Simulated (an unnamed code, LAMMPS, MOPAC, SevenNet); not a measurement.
**Ladder of methods for the elastic constant C11 of rutile SnO₂**

Reference value: 262 GPa (measured, temperature not stated, no zero-point or thermal correction; as tabulated in Oses et al. (2018), arXiv:1811.08464).

Question: What do ionic model lewis1985b, PM6 semi-empirical Hartree-Fock (MOPAC), SevenNet-0, LDA, PBE, PBEsol, r²SCAN, HSE06, PBE0 give, and how far is each from the reference?

Answer: 
```
level (code)                                  value (GPa)  cell (Å³/atom)  difference (%)
--------------------------------------------  -----------  --------------  --------------
ionic model lewis1985b (shell model, LAMMPS)          237           12.30            -9.5
PM6 semi-empirical Hartree-Fock (MOPAC)               303           14.14           +15.6
SevenNet-0                                            206           12.60             -21
LDA (unnamed code)                                          248           11.86            -5.3
PBE (unnamed code)                                          209           12.58             -20
PBEsol (unnamed code)                                       230           12.18           -12.2
r²SCAN (unnamed code)                                       254           12.09            -3.1
HSE06 (unnamed code)                                        259           12.02            -1.1
PBE0 (unnamed code)                                         261           12.01            -0.4
```

The reference's temperature isn't stated, so close values are not ranked against it.

The measured value isn't corrected to a static lattice, so vibrations enter the comparison. A static lattice is as a rule stiffer than a warm one, by over a tenth in soft solids.  PM6 semi-empirical Hartree-Fock (MOPAC): the method was fitted mainly to molecules. PM6 semi-empirical Hartree-Fock (MOPAC): the run uses a supercell at the zone centre in place of a k mesh. Each level is taken at its own relaxed cell. Cutoffs differ between the levels. The unnamed code's density-functional and Hartree–Fock values are scalar-relativistic unless marked +SOC, with PAW data made under PBE.

Empirical potentials (ionic model lewis1985b) are fitted to chosen data: where that held the value shown, agreement is built in, and what lay outside the fit can be far off. Machine-learned potentials (SevenNet-0) are trained on DFT data: a solid inside that data is no test of them.

Differences are worked out from the printed values.

The unnamed code is a quantum-chemistry and plane-wave program.
